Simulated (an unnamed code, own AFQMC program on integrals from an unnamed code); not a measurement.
# N₂ (singlet): quantum Monte Carlo beside coupled cluster, cc-pVTZ, part 2 of 2

unnamed code, Gaussian basis, and an in-house AFQMC program on its integrals; all values are calculated; cc-pVTZ, frozen cores. Earlier steps stand in the parts before.

### 11 Phaseless AFQMC, single-determinant trial on RHF

It reads the integrals that the CCSD(T) run on this determinant wrote.

Command:

```sh
$ afqmc ham --method phaseless --trial hf --walkers 4000 --populations 20 --least-time 40 --time-step 0.005 --steps-per-block 20 --equilibration-blocks 112 --max-blocks 4000 --target-error 0.0009500000000000001 --factor-cut 1e-05 --seed 2553 --taylor-order 6
```

Log:

```text
orbitals 58  electrons 5 5  factors 363 of 363
reference energy -108.89428600 Eh
CCSD correlation -0.40673140 Eh in 11 cycles, weight of the determinant in the CISD state 0.8599
energy of the start -108.894286 Eh
 block  time / (1/Eh)  mean weight  energy / Eh
     1     0.100  1.0023  -109.020781
     2     0.200  1.0028  -109.102554
     3     0.300  1.0034  -109.150820
     4     0.400  1.0024  -109.186710
     5     0.500  1.0021  -109.213110
     6     0.600  1.0015  -109.231913
     7     0.700  1.0021  -109.247026
     8     0.800  1.0014  -109.259361
     9     0.900  1.0013  -109.277371
    10     1.000  1.0004  -109.287416
    20     2.000  1.0001  -109.327753
    39     3.900  0.9998  -109.319592
    58     5.800  1.0000  -109.341103
    77     7.700  1.0004  -109.323106
    96     9.600  0.9993  -109.320688
   115    11.500  0.9995  -109.309520
   134    13.400  0.9999  -109.331455
   153    15.300  1.0002  -109.319833
   172    17.200  0.9994  -109.333219
   191    19.100  1.0002  -109.324636
   210    21.000  0.9999  -109.325650
   229    22.900  0.9998  -109.318057
   248    24.800  1.0005  -109.333228
   267    26.700  0.9999  -109.323138
   286    28.600  0.9999  -109.342307
   305    30.500  0.9996  -109.312913
   324    32.400  0.9995  -109.322811
   343    34.300  1.0002  -109.331417
   362    36.200  0.9996  -109.328386
   381    38.100  1.0001  -109.317650
   400    40.000  1.0007  -109.343113
   419    41.900  1.0000  -109.316320
   438    43.800  1.0006  -109.330498
   457    45.700  1.0000  -109.315042
   476    47.600  1.0002  -109.323819
   495    49.500  0.9999  -109.327091
   514    51.400  0.9998  -109.325526
   533    53.300  1.0001  -109.316220
   552    55.200  1.0005  -109.320929
   571    57.100  0.9996  -109.323569
   590    59.000  0.9994  -109.308443
   609    60.900  1.0006  -109.320512
   628    62.800  1.0001  -109.315147
   647    64.700  0.9999  -109.316495
   666    66.600  1.0003  -109.330002
   685    68.500  1.0005  -109.331307
   704    70.400  0.9996  -109.314498
   723    72.300  1.0001  -109.330396
   742    74.200  0.9995  -109.312931
   761    76.100  1.0001  -109.327173
   780    78.000  1.0001  -109.338814
error from the spread of 20 populations
energy -109.325908 +/- 0.001081 Eh
```

Hardware: 1 × H100 (card shared with other runs) with 2 threads, shared host.

Energy -2974.9095 ± 0.0294 eV. Caveats: constraint bias not in the error; large difference.

### 12 Free-projection AFQMC, CISD trial on RHF

It reads the integrals that the CCSD(T) run on this determinant wrote.

Command:

```sh
$ afqmc ham --method free --trial cisd --walkers 4000 --time-step 0.03 --max-blocks 4000 --target-error 0.00038 --factor-cut 1e-05 --seed 5094 --times 0,0.21,0.42,0.81,1.2,1.8,2.4,3 --taylor-order 8
```

Log:

```text
orbitals 58  electrons 5 5  factors 363 of 363
reference energy -108.89428600 Eh
CCSD correlation -0.40673140 Eh in 11 cycles, weight of the determinant in the CISD state 0.8599
repeat  energy at the last time / Eh  error
    10  -109.328006  0.000995
    20  -109.328997  0.000637
    30  -109.329264  0.000587
    40  -109.329455  0.000479
    50  -109.329445  0.000418
    60  -109.329465  0.000374
time / (1/Eh)  energy / Eh  error  mean overlap
  0.00  -109.301136  0.000139  1.1632
  0.21  -109.318090  0.000148  1.1618
  0.42  -109.323165  0.000156  1.1632
  0.81  -109.326823  0.000139  1.1650
  1.20  -109.327854  0.000162  1.1734
  1.80  -109.328778  0.000197  1.1841
  2.40  -109.329591  0.000251  1.1909
  3.00  -109.329491  0.000369  1.2041
energy -109.329491 +/- 0.000369 Eh
```

Energy -2975.0070 ± 0.0100 eV. Caveats: remainder of the start not in the error; large difference.

### 13 UHF

in.yaml

```yaml
crystal:
  periodic: [false, false, false]
  atoms:
    - {symbol: N, position_ang: [0.000000, 0.000000, 0.000000]}
    - {symbol: N, position_ang: [0.000000, 0.000000, 1.266308]}
basis:
  gaussian: {orbitals: cc-pVTZ}
magnetization: {spin_polarized: true, initial_magnetization: 0}
hamiltonian: {xc: hf}
output: {orbitals: {seedname: orbitals}}
```

Command:

```sh
$ dft run in.yaml --threads 1 --pin off --events-out ev --progress --plain --max-ram 16896MiB --backend cuda --devices 0, --max-vram 18GiB
```

Log:

```text
Functional definition: HF
  name "HF"
  cite "Fock, Z. Phys. 61, 126 (1930) doi:10.1007/BF01340294"
  parent pbe
  exchange = exact_x
  correlation = 0
438 factors; their error is unknown
mean field evaluation 1: about -2962.8183 eV, gradient 7.0e0 eV
mean field evaluation 2: about -2963.1087 eV, gradient 2.0e0 eV
mean field evaluation 4: about -2963.1370 eV, gradient 6.7e-2 eV
mean field evaluation 8: about -2963.1644 eV, gradient 1.9e-5 eV
mean field evaluation 16: about -2963.8114 eV, gradient 1.5e-5 eV
mean field evaluation 32: about -2963.8103 eV, gradient 1.9e-4 eV
mean field -2963.81026412 eV, -108.9180182637 hartree, gradient 1.7e-5 eV, S^2 0.874397; 4 other end points of the search recorded, 0 dependent functions left out
reference -2963.81026412 eV, -108.9180182637 hartree; 7, 7 occupied and 53, 53 virtual orbitals, 438 factors
Total energy: -2963.81026412 eV, -108.9180182637 hartree
```

Run time: 2.7 s. Hardware: 1 × H100 (card shared with other runs) with 1 thread, shared host; peak host memory 1.6 GiB.

From the report: ⟨S²⟩ of the determinant 0.874 (pure singlet: 0.00). The determinant is far from a pure spin state, so its energy mixes those of several spin states (harmless only where they are near-degenerate, as at dissociation).

### 14 CCSD(T) on UHF

in.yaml: that of step 13 with these lines changed.

```diff
@@ -8,3 +8,2 @@
 magnetization: {spin_polarized: true, initial_magnetization: 0}
-hamiltonian: {xc: hf}
-output: {orbitals: {seedname: orbitals}}
+correlation: {method: ccsd_t, electrons: outside_noble_gas, hamiltonian_folder: ham}
```

The command is unchanged.

Log:

```text
Functional definition: HF
  name "HF"
  cite "Fock, Z. Phys. 61, 126 (1930) doi:10.1007/BF01340294"
  parent pbe
  exchange = exact_x
  correlation = 0
363 factors; integrals over basis functions are off by at most 6.6e-4 eV
mean field evaluation 1: about -2962.8375 eV, gradient 7.1e0 eV
mean field evaluation 2: about -2962.8434 eV, gradient 7.1e0 eV
mean field evaluation 4: about -2963.1625 eV, gradient 5.8e-1 eV
mean field evaluation 8: about -2963.1645 eV, gradient 1.5e-4 eV
mean field evaluation 16: about -2963.8107 eV, gradient 1.3e-1 eV
mean field evaluation 32: about -2961.4648 eV, gradient 1.3e1 eV
mean field evaluation 64: about -2963.1645 eV, gradient 1.4e-6 eV
mean field -2963.81037465 eV, -108.9180223254 hartree, gradient 9.9e-7 eV, S^2 0.874390; 6 other end points of the search recorded, 0 dependent functions left out
determinant -2963.81037465 eV, -108.9180223254 hartree, with singles and doubles -2974.15889909 eV, -109.2983235844 hartree
determinant -2963.16447629 eV, -108.8942859986 hartree, with singles and doubles -2974.31617838 eV, -109.3041034915 hartree
2 core orbitals not correlated: weight in the atoms' cores, before any rotation towards them, 1.000 or more for the frozen orbitals, at most 0.000 for the correlated occupied ones
reference -2963.81037465 eV, -108.9180223254 hartree; 5, 5 occupied and 53, 53 virtual orbitals, 363 factors
second order -8.59287759 eV of doubles, -0.00000000 eV of singles
cycle   1  -10.29043070 eV  change   -9.2e-1 eV  update   3.4e-2
cycle   2  -10.33647732 eV  change   -4.6e-2 eV  update   9.0e-3
cycle   3  -10.34993326 eV  change   -1.3e-2 eV  update   4.6e-3
cycle   4  -10.37084876 eV  change   -2.1e-2 eV  update   2.3e-3
cycle   5  -10.38056608 eV  change   -9.7e-3 eV  update   1.3e-3
cycle   6  -10.38720402 eV  change   -6.6e-3 eV  update   5.4e-4
cycle   7  -10.38985757 eV  change   -2.7e-3 eV  update   2.2e-4
cycle   8  -10.39029624 eV  change   -4.4e-4 eV  update   6.8e-5
cycle   9  -10.39035708 eV  change   -6.1e-5 eV  update   2.2e-5
cycle  10  -10.39036407 eV  change   -7.0e-6 eV  update   9.6e-6
cycle  11  -10.39035953 eV  change    4.5e-6 eV  update   3.1e-6
perturbative correction -0.64154194 eV, -0.0235762314 hartree
WARN: the results are in doubt because among natural orbitals full CI differs from the method by -0.083 eV
Total energy: -2974.84227612 eV, -109.3234372268 hartree
In doubt: among natural orbitals full CI differs from the method by -0.083 eV
```

It took 4.6 s on 1 × H100 (card shared with other runs) with 1 thread, shared host; peak host memory 1.6 GiB.

From the report: ⟨S²⟩ of the determinant 0.874 (pure singlet: 0.00); correlation -11.0319 eV; T1 0.115; largest double amplitude 0.15. The determinant is far from a pure spin state, so its energy mixes those of several spin states (harmless only where they are near-degenerate, as at dissociation). Mind the lines of doubt at the end of the log.

This run also writes the integrals to the folder ham.

### 15 CCSDT(Q) on UHF

in.yaml: that of step 14 with these lines changed.

```diff
@@ -8,2 +8,2 @@
 magnetization: {spin_polarized: true, initial_magnetization: 0}
-correlation: {method: ccsd_t, electrons: outside_noble_gas, hamiltonian_folder: ham}
+correlation: {method: ccsdt_q, electrons: outside_noble_gas}
```

Launched as before.

Log:

```text
Functional definition: HF
  name "HF"
  cite "Fock, Z. Phys. 61, 126 (1930) doi:10.1007/BF01340294"
  parent pbe
  exchange = exact_x
  correlation = 0
725 factors; integrals over basis functions are off by at most 1.9e-7 eV
mean field evaluation 1: about -2962.8375 eV, gradient 7.1e0 eV
mean field evaluation 2: about -2962.8435 eV, gradient 7.1e0 eV
mean field evaluation 4: about -2963.1625 eV, gradient 5.8e-1 eV
mean field evaluation 8: about -2963.1645 eV, gradient 1.5e-4 eV
mean field evaluation 16: about -2963.8107 eV, gradient 1.3e-1 eV
mean field evaluation 32: about -2961.4776 eV, gradient 1.1e1 eV
mean field evaluation 64: about -2963.1645 eV, gradient 2.2e-4 eV
mean field -2963.81039022 eV, -108.9180228979 hartree, gradient 8.2e-7 eV, S^2 0.874388; 6 other end points of the search recorded, 0 dependent functions left out
determinant -2963.81039022 eV, -108.9180228979 hartree, with singles and doubles -2974.15894084 eV, -109.2983251184 hartree
determinant -2963.16449275 eV, -108.8942866036 hartree, with singles and doubles -2974.31622302 eV, -109.3041051320 hartree
2 core orbitals not correlated: weight in the atoms' cores, before any rotation towards them, 1.000 or more for the frozen orbitals, at most 0.000 for the correlated occupied ones
reference -2963.81039022 eV, -108.9180228979 hartree; 5, 5 occupied and 53, 53 virtual orbitals, 725 factors
second order -8.59290184 eV of doubles, -0.00000000 eV of singles
cycle   1  -8.73858474 eV  change   -1.5e-1 eV  update   1.5e-1
cycle   2  -9.61644553 eV  change   -8.8e-1 eV  update   8.3e-2
cycle   3  -10.88662485 eV  change    -1.3e0 eV  update   7.8e-2
cycle   4  -10.82829775 eV  change    5.8e-2 eV  update   4.2e-2
cycle   5  -11.04614836 eV  change   -2.2e-1 eV  update   2.0e-2
cycle   6  -11.10589069 eV  change   -6.0e-2 eV  update   5.1e-3
cycle   7  -11.08319058 eV  change    2.3e-2 eV  update   1.6e-3
cycle   8  -11.09077025 eV  change   -7.6e-3 eV  update   8.2e-4
cycle   9  -11.09091608 eV  change   -1.5e-4 eV  update   3.8e-4
cycle  10  -11.09078518 eV  change    1.3e-4 eV  update   1.9e-4
cycle  11  -11.09247715 eV  change   -1.7e-3 eV  update   9.8e-5
cycle  12  -11.09279791 eV  change   -3.2e-4 eV  update   3.3e-5
cycle  13  -11.09286541 eV  change   -6.7e-5 eV  update   1.2e-5
cycle  14  -11.09288024 eV  change   -1.5e-5 eV  update   4.9e-6
cycle  15  -11.09289810 eV  change   -1.8e-5 eV  update   2.8e-6
cycle  16  -11.09290529 eV  change   -7.2e-6 eV  update   1.4e-6
cycle  17  -11.09290784 eV  change   -2.5e-6 eV  update   7.6e-7
cycle  18  -11.09290913 eV  change   -1.3e-6 eV  update   3.8e-7
cycle  19  -11.09290979 eV  change   -6.6e-7 eV  update   1.8e-7
perturbative correction -0.10242514 eV, -0.0037640545 hartree
Total energy: -2975.00572516 eV, -109.3294438682 hartree
```

It took 9 s on 1 × H100 (card shared with other runs) with 1 thread, shared host; peak host memory 1.6 GiB.

From the report: ⟨S²⟩ of the determinant 0.874 (pure singlet: 0.00); correlation -11.1953 eV; T1 0.125; largest double amplitude 0.17. The determinant is far from a pure spin state, so its energy mixes those of several spin states (harmless only where they are near-degenerate, as at dissociation).

### 16 Phaseless AFQMC, CISD trial on UHF

It reads the integrals that the CCSD(T) run on this determinant wrote.

Command:

```sh
$ afqmc ham --method phaseless --trial cisd --walkers 4000 --populations 20 --least-time 60 --time-step 0.005 --steps-per-block 50 --equilibration-blocks 28 --max-blocks 4000 --target-error 0.00019 --factor-cut 1e-05 --start spin_pure --seed 6306 --release-times 0.24,0.5,1,1.5 --release-step 0.02 --release-every 3 --taylor-order 6
```

Log:

```text
orbitals 58  electrons 5 5  factors 363 of 363
reference energy -108.91802233 Eh
CCSD correlation -0.38183845 Eh in 12 cycles, weight of the determinant in the CISD state 0.6468
energy of the start -109.207100 Eh
 block  time / (1/Eh)  mean weight  energy / Eh
     1     0.250  1.0004  -109.268430
     2     0.500  1.0008  -109.294111
     3     0.750  0.9999  -109.305206
     4     1.000  1.0004  -109.314404
     5     1.250  1.0001  -109.319674
     6     1.500  1.0001  -109.323136
     7     1.750  1.0004  -109.322058
     8     2.000  1.0002  -109.325941
     9     2.250  1.0001  -109.327050
    10     2.500  0.9997  -109.325247
    13     3.250  0.9999  -109.325320
    16     4.000  1.0002  -109.326951
    19     4.750  0.9999  -109.324658
    22     5.500  0.9997  -109.325154
    25     6.250  0.9994  -109.328321
    28     7.000  1.0004  -109.330330
    31     7.750  0.9998  -109.330599
    34     8.500  1.0000  -109.328201
    37     9.250  0.9999  -109.326520
    40    10.000  0.9998  -109.324792
    43    10.750  0.9999  -109.324859
    46    11.500  1.0002  -109.325452
    49    12.250  1.0003  -109.327593
    52    13.000  0.9996  -109.327346
    55    13.750  0.9996  -109.324758
    58    14.500  0.9998  -109.329837
    61    15.250  0.9994  -109.329213
    64    16.000  0.9992  -109.324609
    67    16.750  1.0003  -109.326534
    70    17.500  0.9998  -109.326364
    73    18.250  1.0003  -109.327111
    76    19.000  1.0000  -109.325318
    79    19.750  0.9999  -109.328127
    82    20.500  0.9998  -109.325822
    85    21.250  0.9998  -109.325657
    88    22.000  1.0000  -109.328465
    91    22.750  1.0001  -109.330739
    94    23.500  1.0001  -109.328407
    97    24.250  1.0001  -109.327161
   100    25.000  0.9996  -109.327196
   103    25.750  1.0005  -109.325152
   106    26.500  0.9999  -109.325728
   109    27.250  0.9995  -109.326721
   112    28.000  1.0004  -109.327509
   115    28.750  1.0000  -109.331821
   118    29.500  1.0003  -109.330105
   121    30.250  0.9999  -109.326421
   124    31.000  0.9999  -109.329481
   127    31.750  1.0003  -109.329636
   130    32.500  1.0002  -109.333089
   133    33.250  0.9994  -109.325069
   136    34.000  0.9999  -109.328613
   139    34.750  1.0001  -109.330169
   142    35.500  1.0001  -109.326919
   145    36.250  1.0006  -109.328354
   148    37.000  0.9999  -109.329720
   151    37.750  0.9998  -109.328562
   154    38.500  0.9997  -109.328491
error from the spread of 20 populations
released: time / (1/Eh)  energy / Eh  error  mean overlap
  0.24  -109.328543  0.000376  0.9961
  0.50  -109.328688  0.000350  0.9952
  1.00  -109.328921  0.000348  0.9922
  1.50  -109.329465  0.000401  0.9876
energy -109.327997 +/- 0.000339 Eh
```

Hardware: 1 × H100 (card shared with other runs) with 2 threads, shared host.

Energy -2974.9664 ± 0.0092 eV. Caveats: constraint bias not in the error; error above the target; large difference.

### 17 Phaseless AFQMC, single-determinant trial on UHF

It reads the integrals that the CCSD(T) run on this determinant wrote.

Command:

```sh
$ afqmc ham --method phaseless --trial hf --walkers 4000 --populations 20 --least-time 40 --time-step 0.005 --steps-per-block 20 --equilibration-blocks 112 --max-blocks 4000 --target-error 0.0009500000000000001 --factor-cut 1e-05 --start spin_pure --seed 2553 --taylor-order 6
```

Log:

```text
orbitals 58  electrons 5 5  factors 363 of 363
reference energy -108.91802233 Eh
CCSD correlation -0.38183845 Eh in 12 cycles, weight of the determinant in the CISD state 0.6468
energy of the start -108.950855 Eh
 block  time / (1/Eh)  mean weight  energy / Eh
     1     0.100  1.0022  -109.069444
     2     0.200  1.0025  -109.143789
     3     0.300  1.0033  -109.188756
     4     0.400  1.0023  -109.222186
     5     0.500  1.0021  -109.243018
     6     0.600  1.0011  -109.259338
     7     0.700  1.0018  -109.273166
     8     0.800  1.0014  -109.284999
     9     0.900  1.0011  -109.300900
    10     1.000  1.0001  -109.309894
    17     1.700  1.0000  -109.333706
    25     2.500  0.9999  -109.340046
    33     3.300  1.0000  -109.335161
    41     4.100  1.0004  -109.327818
    49     4.900  0.9998  -109.333500
    57     5.700  0.9997  -109.329149
    65     6.500  0.9996  -109.326124
    73     7.300  0.9998  -109.319043
    81     8.100  1.0001  -109.319831
    89     8.900  1.0003  -109.334427
    97     9.700  1.0001  -109.328248
   105    10.500  1.0000  -109.330270
   113    11.300  1.0001  -109.320951
   121    12.100  1.0006  -109.329387
   129    12.900  0.9999  -109.321089
   137    13.700  1.0000  -109.328115
   145    14.500  1.0002  -109.340948
   153    15.300  0.9999  -109.323481
   161    16.100  0.9997  -109.331267
   169    16.900  1.0002  -109.325647
   177    17.700  0.9997  -109.337317
   185    18.500  1.0002  -109.331162
   193    19.300  0.9995  -109.332842
   201    20.100  0.9999  -109.324626
   209    20.900  1.0002  -109.328621
   217    21.700  1.0003  -109.327987
   225    22.500  0.9996  -109.318635
   233    23.300  0.9998  -109.323996
   241    24.100  1.0000  -109.338127
   249    24.900  0.9997  -109.329528
   257    25.700  0.9997  -109.335916
   265    26.500  0.9999  -109.330310
   273    27.300  1.0006  -109.325629
   281    28.100  0.9998  -109.322521
   289    28.900  0.9999  -109.322940
   297    29.700  0.9995  -109.323649
   305    30.500  0.9998  -109.318702
   313    31.300  1.0005  -109.328608
   321    32.100  1.0002  -109.330795
   329    32.900  0.9998  -109.330956
error from the spread of 20 populations
energy -109.328609 +/- 0.000947 Eh
```

Hardware: 1 × H100 (card shared with other runs) with 2 threads, shared host.

Energy -2974.9830 ± 0.0258 eV. Caveats: constraint bias not in the error; large difference.

### 18 Free-projection AFQMC, CISD trial on UHF

It reads the integrals that the CCSD(T) run on this determinant wrote.

Command:

```sh
$ afqmc ham --method free --trial cisd --walkers 4000 --time-step 0.03 --max-blocks 4000 --target-error 0.00038 --factor-cut 1e-05 --seed 5094 --times 0,0.21,0.42,0.81,1.2,1.8,2.4,3 --taylor-order 8
```

Log:

```text
orbitals 58  electrons 5 5  factors 363 of 363
reference energy -108.91802233 Eh
CCSD correlation -0.38183845 Eh in 12 cycles, weight of the determinant in the CISD state 0.6468
repeat  energy at the last time / Eh  error
    10  -109.326899  0.001269
    20  -109.328462  0.000944
    30  -109.327940  0.000672
    40  -109.327735  0.000553
time / (1/Eh)  energy / Eh  error  mean overlap
  0.00  -109.299855  0.000152  1.5456
  0.21  -109.315121  0.000192  1.5428
  0.42  -109.320611  0.000214  1.5428
  0.81  -109.324732  0.000259  1.5469
  1.20  -109.326227  0.000292  1.5562
  1.80  -109.327107  0.000357  1.5666
  2.40  -109.328324  0.000453  1.5749
  3.00  -109.327735  0.000553  1.6027
energy -109.327735 +/- 0.000553 Eh
```

Energy -2974.9592 ± 0.0151 eV. Caveats: remainder of the start not in the error; start is not spin pure; large difference.

### 19 All levels side by side

On the RHF determinant, counted from CCSDT(Q) (a yardstick, not exact):

```tsv
level	energy (eV)	from CCSDT(Q) (kJ/mol)	statistical error (kJ/mol)
HF	-2963.1645	+1143.8	
MP2	-2974.8160	+19.6	
CCSD	-2974.2322	+75.9	
CCSD(T)	-2974.9391	+7.7	
CCSDT(Q)	-2975.0190	0.0	
Phaseless AFQMC, CISD trial, step 0.005, 4000 walkers	-2974.9651	+5.2	0.5
Phaseless AFQMC, single-determinant trial, step 0.005, 4000 walkers	-2974.9095	+10.6	2.8
Free-projection AFQMC, CISD trial, step 0.03, 4000 walkers	-2975.0070	+1.2	1.0
```

On the UHF determinant, counted from CCSDT(Q) (a yardstick, not exact):

```tsv
level	energy (eV)	from CCSDT(Q) (kJ/mol)	statistical error (kJ/mol)
HF	-2963.8104	+1080.2	
MP2	-2972.4033	+251.1	
CCSD	-2974.2007	+77.7	
CCSD(T)	-2974.8423	+15.8	
CCSDT(Q)	-2975.0057	0.0	
Phaseless AFQMC, CISD trial, step 0.005, 4000 walkers	-2974.9664	+3.8	0.9
Phaseless AFQMC, single-determinant trial, step 0.005, 4000 walkers	-2974.9830	+2.2	2.5
Free-projection AFQMC, CISD trial, step 0.03, 4000 walkers	-2974.9592	+4.5	1.5
```

The functionals' totals stand on their own zeros and serve differences with other points: PBE -2976.901 eV; r2SCAN -2978.339 eV; PBE0 -2976.388 eV; B3LYP -2979.916 eV; wB97M-V -2979.229 eV; B2PLYP -2978.295 eV.

### 20 Outcome

What follows sums up all 2 parts.

```
                                                      quantity               value
                                  CCSD(T) on RHF from CCSDT(Q)         +7.7 kJ/mol
              Phaseless AFQMC, CISD trial on RHF from CCSDT(Q)   +5.2 ± 0.5 kJ/mol
Phaseless AFQMC, single-determinant trial on RHF from CCSDT(Q)  +10.6 ± 2.8 kJ/mol
        Free-projection AFQMC, CISD trial on RHF from CCSDT(Q)   +1.2 ± 1.0 kJ/mol
                                  CCSD(T) on UHF from CCSDT(Q)        +15.8 kJ/mol
              Phaseless AFQMC, CISD trial on UHF from CCSDT(Q)   +3.8 ± 0.9 kJ/mol
Phaseless AFQMC, single-determinant trial on UHF from CCSDT(Q)   +2.2 ± 2.5 kJ/mol
        Free-projection AFQMC, CISD trial on UHF from CCSDT(Q)   +4.5 ± 1.5 kJ/mol
```

On RHF the phaseless walk with the CISD trial lies +5.2 kJ/mol from CCSDT(Q), 11 times its error bar. Free projection has no constraint; at the last time it gives +1.2 ± 1.0 kJ/mol. On UHF the phaseless walk with the CISD trial lies +3.8 kJ/mol from CCSDT(Q), 4 times its error bar. Free projection has no constraint; at the last time it gives +4.5 ± 1.5 kJ/mol, and from a start that isn't spin pure other spins can mix in. Error bars are statistical and leave out the constraint, the time step and what remains of the start.

Hardware used for the timed runs behind this: one NVIDIA H100 GPU, with 1 to 2 threads (processor not recorded). Some GPUs were shared, and the unnamed code was a development build.
